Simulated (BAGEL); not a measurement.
# C2H6O (ethanol) at HF/3-21G (density fitting with qzvpp-jkfit)

What is the vertical singlet–triplet gap of C2H6O (ethanol) at HF/3-21G (density fitting with qzvpp-jkfit)? 

The calculation is run with BAGEL 1.2.2.

1 further run of the same task is left out (it didn't finish). Runs told in other sessions of the task aren't counted.

**What is known from experiment.**

The OH-stretch overtones were measured at 298 K on vapour in nitrogen at 654 torr, by broadband cavity-enhanced absorption at 1 nm resolution. The fifth overtone (6←0) has two bands, centred at 512.49 and 516.80 nm, and the sixth (7←0) has two at 450.88 and 454.84 nm [3]. The pairs may reflect the trans and gauche conformers. Anharmonicity places these levels roughly 15 to 20 % below the same multiples of the harmonic OH frequency.

In the binding-energy spectrum from electron momentum spectroscopy, the first ionisation band of the gas lies at 10.7 eV and is assigned to the highest occupied orbitals of both conformers [4]. At a resolution of about 1.2 eV it is a value for the conformer mixture, and cannot test the small difference between the two forms.

The lower modes come from ices, so they include a matrix shift of either sign. For ethanol diluted in CO ice at 15 K, infrared transmission gives the CC stretch at 884.7 cm⁻¹, the CH₃ rock at 1084.8 cm⁻¹ and a CH₃ symmetric deformation peak at 1372.1 cm⁻¹ [1].

A band at 1030 cm⁻¹, seen by reflection–absorption infrared spectroscopy at 10 K, is assigned to ν₁₁ of CH₃CH₂¹⁸OH formed in an ice of C₂H₂, ¹⁸O₂ and H [2]. It should be compared only with a calculation for the ¹⁸O species.

Most doubtful is a second peak in CO ice, at 1396.2 cm⁻¹, also tabulated as CH₃ symmetric deformation [1]; CH₂ wagging falls in the same region and may contribute.

Sources

[1] "Infrared spectra of complex organic molecules in astronomically relevant ice matrices. I. Acetaldehyde, ethanol, and dimethyl ether" (2017, arXiv:1712.04796)
[2] "Formation of complex molecules in translucent clouds: Acetaldehyde, vinyl alcohol, ketene, and ethanol via nonenergetic processing of C2H2 ice" (2020, arXiv:2002.06971)
[3] "Absorption cross-sections for the 5th and 6th vibrational overtones in a series of short chained alcohols using incoherent broadband cavity enhanced-absorption spectroscopy (IBBCEAS)" (2024, arXiv:2411.12695)
[4] "Hyperconjugative Effect on the Electronic Wavefunctions of Ethanol" (2008, arXiv:0808.4072)

The runs below aren't set against these values.

### 1 The system as given

C2H6O: 9 atoms, total charge 0, spin state singlet. SMILES: `CCO`. Geometry: relaxed at PBE0-D4/def2-TZVP. This is one conformer, not always the lowest.

Bond lengths: C1–C2 1.513 Å, C2–O3 1.413 Å, C1–H4 1.093 Å, C1–H5 1.092 Å, C1–H6 1.095 Å, C2–H7 1.093 Å, C2–H8 1.099 Å, O3–H9 0.961 Å. Some angles: C1–C2–O3 112.9°, C1–C2–H7 110.3°, C1–C2–H8 110.2°, O3–C2–H7 105.5°, O3–C2–H8 110.8°, C2–C1–H4 110.8°, C2–C1–H5 110.6°, C2–C1–H6 111.1°, C2–O3–H9 108.2°, H7–C2–H8 107.0°.

### 2 The energy at HF/3-21G (density fitting with qzvpp-jkfit)

calc.json

```json
{ "bagel": [

{
  "title": "molecule",
  "basis": "3-21g",
  "df_basis": "qzvpp-jkfit",
  "angstrom": true,
  "geometry": [
    { "atom": "C", "xyz": [      -0.536400,       0.571600,      -0.468400 ] },
    { "atom": "C", "xyz": [       0.307400,      -0.600000,      -0.015300 ] },
    { "atom": "O", "xyz": [       1.205500,      -0.261400,       1.021600 ] },
    { "atom": "H", "xyz": [      -1.182000,       0.285400,      -1.302900 ] },
    { "atom": "H", "xyz": [       0.097600,       1.400900,      -0.789000 ] },
    { "atom": "H", "xyz": [      -1.181600,       0.928100,       0.340800 ] },
    { "atom": "H", "xyz": [       0.932300,      -0.956600,      -0.837500 ] },
    { "atom": "H", "xyz": [      -0.337800,      -1.437600,       0.285600 ] },
    { "atom": "H", "xyz": [       0.695000,       0.069600,       1.765000 ] }
  ]
},

{ "title": "hf", "charge": 0 },

{ "title": "print", "file": "orbitals.molden", "orbitals": true }

]}
```

Command:

```sh
$ BAGEL_NUM_THREADS=1 BAGEL calc.json > calc.out
```

The log of the run:

```text
* using 1 threads per process

  ===============================================================
  ===============================================================

  *** Geometry ***

  { "atom" : "C", "xyz" : [     -1.013649,      1.080167,     -0.885148 ] },
  { "atom" : "C", "xyz" : [      0.580902,     -1.133836,     -0.028913 ] },
  { "atom" : "O", "xyz" : [      2.278065,     -0.493974,      1.930544 ] },
  { "atom" : "H", "xyz" : [     -2.233656,      0.539328,     -2.462124 ] },
  { "atom" : "H", "xyz" : [      0.184437,      2.647317,     -1.490994 ] },
  { "atom" : "H", "xyz" : [     -2.232900,      1.753855,      0.644019 ] },
  { "atom" : "H", "xyz" : [      1.761792,     -1.807712,     -1.582646 ] },
  { "atom" : "H", "xyz" : [     -0.638349,     -2.716670,      0.539706 ] },
  { "atom" : "H", "xyz" : [      1.313360,      0.131525,      3.335367 ] },

  Number of auxiliary basis functions:      335

  Since a DF basis is specified, we compute 2- and 3-index integrals:
    o Being stored without compression. Storage requirement is 0.004 GB

  Number of basis functions:       39
  Number of electrons      :       26

    * METHOD: MOLECULE                             0.08

  *** RHF ***

  === Nuclear Repulsion ===
    81.9676400958

      * DIIS with orbital gradients will be used.

  === RHF iteration (3-21g) ===
      0       -153.12857206          0.02844044           0.01
      1       -153.20395129          0.01274379           0.01
      2       -153.22049754          0.00232434           0.01
      3       -153.22120289          0.00045292           0.01
      4       -153.22123353          0.00009896           0.01
      5       -153.22123609          0.00001428           0.01
      6       -153.22123615          0.00000352           0.01
      7       -153.22123615          0.00000104           0.01
      8       -153.22123615          0.00000023           0.01
      9       -153.22123615          0.00000009           0.01
     10       -153.22123615          0.00000004           0.01
     11       -153.22123615          0.00000001           0.01
    * SCF iteration converged.

    * Permanent dipole moment:
           (    0.801969,    -0.102168,     0.014257) a.u.

    * METHOD: HF                                   0.19

    * METHOD: PRINT                                0.00

  ===============================================================
```

Run time: 0.4 s. Hardware: 1 thread of Arm Neoverse V1, shared host.

### 3 The triplet, same level

job.json

```json
{ "bagel": [

{
  "title": "molecule",
  "basis": "3-21g",
  "df_basis": "qzvpp-jkfit",
  "angstrom": true,
  "geometry": [
    { "atom": "C", "xyz": [      -0.536400,       0.571600,      -0.468400 ] },
    { "atom": "C", "xyz": [       0.307400,      -0.600000,      -0.015300 ] },
    { "atom": "O", "xyz": [       1.205500,      -0.261400,       1.021600 ] },
    { "atom": "H", "xyz": [      -1.182000,       0.285400,      -1.302900 ] },
    { "atom": "H", "xyz": [       0.097600,       1.400900,      -0.789000 ] },
    { "atom": "H", "xyz": [      -1.181600,       0.928100,       0.340800 ] },
    { "atom": "H", "xyz": [       0.932300,      -0.956600,      -0.837500 ] },
    { "atom": "H", "xyz": [      -0.337800,      -1.437600,       0.285600 ] },
    { "atom": "H", "xyz": [       0.695000,       0.069600,       1.765000 ] }
  ]
},

{ "title": "uhf", "nopen": 2 },

{ "title": "print", "file": "orbitals.molden", "orbitals": true }

]}
```

Command:

```sh
$ BAGEL_NUM_THREADS=1 BAGEL job.json > job.out
```

The log of the run:

```text
* using 1 threads per process

  ===============================================================
  ===============================================================

  *** Geometry ***

  { "atom" : "C", "xyz" : [     -1.013649,      1.080167,     -0.885148 ] },
  { "atom" : "C", "xyz" : [      0.580902,     -1.133836,     -0.028913 ] },
  { "atom" : "O", "xyz" : [      2.278065,     -0.493974,      1.930544 ] },
  { "atom" : "H", "xyz" : [     -2.233656,      0.539328,     -2.462124 ] },
  { "atom" : "H", "xyz" : [      0.184437,      2.647317,     -1.490994 ] },
  { "atom" : "H", "xyz" : [     -2.232900,      1.753855,      0.644019 ] },
  { "atom" : "H", "xyz" : [      1.761792,     -1.807712,     -1.582646 ] },
  { "atom" : "H", "xyz" : [     -0.638349,     -2.716670,      0.539706 ] },
  { "atom" : "H", "xyz" : [      1.313360,      0.131525,      3.335367 ] },

  Number of auxiliary basis functions:      335

  Since a DF basis is specified, we compute 2- and 3-index integrals:
    o Being stored without compression. Storage requirement is 0.004 GB

  Number of basis functions:       39
  Number of electrons      :       26

    * METHOD: MOLECULE                             0.08

  *** Open-shell HF ***

  === Nuclear Repulsion ===
    81.9676400958

      * DIIS with orbital gradients will be used.

  === UHF iteration (3-21g) ===
      0       -152.71711223          0.05283270           0.02
      1       -152.80981647          0.04283484           0.02
      2       -152.86155631          0.03039018           0.02
      3       -152.90451650          0.00916804           0.02
      4       -152.92928956          0.00583175           0.02
      5       -152.94192974          0.00300356           0.02
      6       -152.94309486          0.00183141           0.02
      7       -152.94440395          0.00110943           0.02
      8       -152.94498415          0.00083865           0.02
      9       -152.94548397          0.00049060           0.02
     10       -152.94559112          0.00029477           0.02
     11       -152.94566866          0.00008954           0.02
     12       -152.94567544          0.00004965           0.02
     13       -152.94567869          0.00002331           0.02
     14       -152.94567959          0.00001033           0.02
     15       -152.94567979          0.00000388           0.02
     16       -152.94567981          0.00000210           0.02
     17       -152.94567982          0.00000130           0.02
     18       -152.94567982          0.00000053           0.02
     19       -152.94567982          0.00000021           0.02
     20       -152.94567982          0.00000012           0.02
     21       -152.94567982          0.00000006           0.02
     22       -152.94567982          0.00000003           0.02
     23       -152.94567982          0.00000002           0.02
     24       -152.94567982          0.00000001           0.02
    * SCF iteration converged.

    * S^2 (UHF) is 2.0064

    * Permanent dipole moment:
           (    0.347984,     0.393704,     1.249756) a.u.

    * METHOD: UHF                                  0.60

    * METHOD: PRINT                                0.00

  ===============================================================
```

It took 0.8 s on 1 thread of Arm Neoverse V1, shared host.

### 4 Outcome

Level: HF/3-21G (density fitting with qzvpp-jkfit).

| quantity | value |
| --- | --- |
| singlet: total energy | -153.22124 Eh |
| singlet: dipole moment | 2.06 D |
| singlet: HOMO energy | -11.61 eV |
| singlet: LUMO energy | 7.06 eV |
| singlet: HOMO–LUMO gap | 18.67 eV |
| triplet: total energy | -152.94568 Eh |
| triplet: dipole moment | 3.45 D |
| triplet: ⟨S²⟩ | 2.006 |
| vertical energy of the triplet above the singlet | 7.498 eV |

At this shape the triplet lies 7.50 eV (173 kcal/mol) above the singlet.
